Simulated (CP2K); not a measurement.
# PBE/TZV2P-MOLOPT-PBE-GTH (core potential) run of C2H3ClO (acetyl chloride)

Wanted: a single-point energy of C2H3ClO (acetyl chloride). 

Program for the calculation: CP2K 2026.2.

1 further run of the same task is left out (set aside as unsound or not needed).

**Experimental background.**

NIST CCCBDB quotes, for the gas: dipole moment 2.72 D.

How close the calculation comes is told below.

**1. The molecule**

C2H3ClO has 7 atoms, charge 0, and is taken as a singlet. SMILES: `CC(=O)Cl`. The coordinates come from a PBE0-D4/def2-TZVP relaxation.

Bond lengths: C1–C2 1.491 Å, C2–O3 1.179 Å, C2–Cl4 1.794 Å, C1–H5 1.089 Å, C1–H6 1.091 Å, C1–H7 1.091 Å. Angles: C1–C2–O3 127.8°, C1–C2–Cl4 111.8°, O3–C2–Cl4 120.4°, C2–C1–H5 109.4°, C2–C1–H6 109.4°, C2–C1–H7 109.4°, H5–C1–H6 110.6°, H5–C1–H7 110.6°, H6–C1–H7 107.3°.

**2. A single-point energy at PBE/TZV2P-MOLOPT-PBE-GTH (core potential)**

File molecule.xyz:

```xyz
7

C      0.144710     0.666770     0.108700
C      0.017280    -0.815930     0.021550
O      0.681540    -1.630880     0.555040
Cl    -1.337090    -1.306820    -1.047030
H      0.973300     0.921250     0.767410
H     -0.788440     1.089970     0.484050
H      0.308710     1.075650    -0.889730
```

File molecule.inp:

```
&GLOBAL
   PROJECT_NAME molecule
   RUN_TYPE ENERGY
   PRINT_LEVEL MEDIUM
&END GLOBAL
&FORCE_EVAL
   METHOD QUICKSTEP
   &DFT
      BASIS_SET_FILE_NAME BASIS_MOLOPT_UZH
      POTENTIAL_FILE_NAME POTENTIAL_UZH
      CHARGE 0
      MULTIPLICITY 1
      &QS
         METHOD GPW
         EPS_DEFAULT 1.0E-10
      &END QS
      ! real-space grids
      &MGRID
         CUTOFF 400
         REL_CUTOFF 50
         NGRIDS 4
      &END MGRID
      &POISSON
         PERIODIC NONE
         POISSON_SOLVER MULTIPOLE
      &END POISSON
      ! self-consistent field
      &SCF
         SCF_GUESS ATOMIC
         EPS_SCF 1.0E-06
         MAX_SCF 50
         &OT ON
            MINIMIZER DIIS
            PRECONDITIONER FULL_SINGLE_INVERSE
         &END OT
         &OUTER_SCF
            EPS_SCF 1.0E-06
            MAX_SCF 8
         &END OUTER_SCF
      &END SCF
      &XC
         &XC_FUNCTIONAL PBE
         &END XC_FUNCTIONAL
      &END XC
      ! extra output
      &PRINT
         &MOMENTS
            PERIODIC F
            REFERENCE COM
            MAX_MOMENT 1
         &END MOMENTS
         &MO_CUBES
            NLUMO 3
            NHOMO -1
            WRITE_CUBE F
         &END MO_CUBES
         &HIRSHFELD OFF
         &END HIRSHFELD
      &END PRINT
   &END DFT
   ! atoms, cell and kinds
   &SUBSYS
      &CELL
         ABC [angstrom] 9.3 9.7 8.8
         PERIODIC NONE
      &END CELL
      &TOPOLOGY
         COORD_FILE_NAME molecule.xyz
         COORD_FILE_FORMAT XYZ
         &CENTER_COORDINATES
         &END CENTER_COORDINATES
      &END TOPOLOGY
      &KIND C
         BASIS_SET TZV2P-MOLOPT-PBE-GTH-q4
         POTENTIAL GTH-PBE-q4
      &END KIND
      &KIND O
         BASIS_SET TZV2P-MOLOPT-PBE-GTH-q6
         POTENTIAL GTH-PBE-q6
      &END KIND
      &KIND Cl
         BASIS_SET TZV2P-MOLOPT-PBE-GTH-q7
         POTENTIAL GTH-PBE-q7
      &END KIND
      &KIND H
         BASIS_SET TZV2P-MOLOPT-PBE-GTH-q1
         POTENTIAL GTH-PBE-q1
      &END KIND
   &END SUBSYS
&END FORCE_EVAL
```

On the command line:

```
$ OMP_NUM_THREADS=1 cp2k.psmp -i molecule.inp -o molecule.out
```

Output:

```text
CP2K| version string:                                       CP2K version 2026.2
[...]
 GLOBAL| Method name                                                        CP2K
[...]
 GLOBAL| Run type                                                         ENERGY
[...]
 DFT| Spin restricted Kohn-Sham (RKS) calculation                            RKS
 DFT| Multiplicity                                                             1
[...]
 DFT| Charge                                                                   0
[...]
 FUNCTIONAL| PBE:
 QS| Method:                                                                 GPW
[...]
 QS| Density cutoff [a.u.]:                                                200.0
[...]
 QS| Relative density cutoff [a.u.]:                                        25.0
[...]
                             - Atoms:                                          7
[...]
                             - Spherical basis functions:                    158
[...]
 Number of electrons:                                                         24
[...]
     1 OT DIIS     0.80E-01    0.8     0.11100824       -41.4753865893 -4.15E+01
[...]
    39 OT DIIS     0.80E-01    0.8     0.00000087       -44.1744170148 -4.72E-10
  *** SCF run converged in    39 steps ***
[...]
  Overlap energy of the core charge distribution:               0.00000200700841
  Self energy of the core charge distribution:               -106.12568674030929
  Core Hamiltonian energy:                                     29.41223462034442
  Hartree energy:                                              43.47942322479382
  Exchange-correlation energy:                                -10.94039012659165
  Total energy:                                               -44.17441701475428
[...]
                     Mulliken Population Analysis
 #  Atom  Element  Kind  Atomic population                           Net charge
       1     C        1          3.918636                              0.081364
       2     C        1          3.271819                              0.728181
       3     O        2          6.542236                             -0.542236
       4     Cl       3          7.274548                             -0.274548
       5     H        4          1.024680                             -0.024680
       6     H        4          0.983944                              0.016056
       7     H        4          0.984137                              0.015863
 # Total charge                             24.000000                 -0.000000
[...]
  Dipole moment [Debye]
    X=  0.7352912E-01 Y=  0.2743734E+01 Z=  0.3440083E-01  Total=      2.7449347
[...]
 HOMO - LUMO gap [eV] :    4.903592
 ENERGY| Total FORCE_EVAL ( QS ) energy [hartree]            -44.174417014754283
[...]
```

Run time: 33 s. Hardware: 1 thread of Arm Neoverse V2, shared host; peak memory 0.67 GiB.

**3. Results**

Level: PBE/TZV2P-MOLOPT-PBE-GTH (core potential).

| quantity | value |
| --- | --- |
| total energy | -44.17442 Eh |
| dipole moment | 2.74 D |
| HOMO energy | -7.03 eV |
| LUMO energy | -2.12 eV |
| HOMO–LUMO gap | 4.90 eV |

Experiment gives 2.72 D for the dipole moment (NIST CCCBDB), so the computed value is 0.02 D (0.9 %) too high.
